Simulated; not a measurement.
In plane-wave PAW LDA, BaTiO3 in the cubic perovskite structure (Pm-3m) relaxes to a = 3.935 Å. Ba has 12 nearest neighbours from 2.78 Å (cuboctahedral); Ti has 6 nearest neighbours from 1.97 Å (octahedral). Against the elements it lies at -3.33 eV/atom, with no fitted shifts.

The Kohn–Sham gap is 1.83 eV (indirect). The valence maximum lies at R and the conduction minimum at Γ.

The bulk modulus is 195 GPa. The relaxed-ion elastic constants in GPa are C11 = 349, C12 = 119, C44 = 132. The elastic constants imply a Debye temperature near 636 K. Perturbation theory gives ε∞ = 6.72. Born charges are Ba +2.78, Ti +7.35, O -3.38 e. The phonon dispersion is unstable, down to 160i cm⁻¹. Without the LO–TO term the highest mode at Γ lies at 480 cm^-1.

Measured, for comparison: gap (eV) 3.20 [temperature not stated; as given in Yu-ichiro Matsushita, Kazuma Nakamura, Atsushi Oshiyama, Physical Review B (2011), arXiv:1104.2769] against 1.83 (no spin–orbit coupling); a (Å) 4.001 [high temperature; as given in Yubo Zhang, Jianwei Sun, John P. Perdew et al., Physical review. B. (2017), arXiv:1702.04817] against 3.935; B₀ (GPa) 162 [temperature not stated; as given in Yu-ichiro Matsushita, Kazuma Nakamura, Atsushi Oshiyama, Physical Review B (2011), arXiv:1104.2769] against 195. The calculation is for a static lattice.

This is a known high-temperature phase of the composition, computed here at zero pressure and temperature. Symmetry was held in the LDA relaxation. No spin polarisation was allowed. The references are the lowest solids computed at this level, not always the standard phases (solids in place of the gases). Scalar-relativistic: spin–orbit coupling is off unless named, which matters more the heavier the elements.

Potentials: the later of the program's two PAW sets.
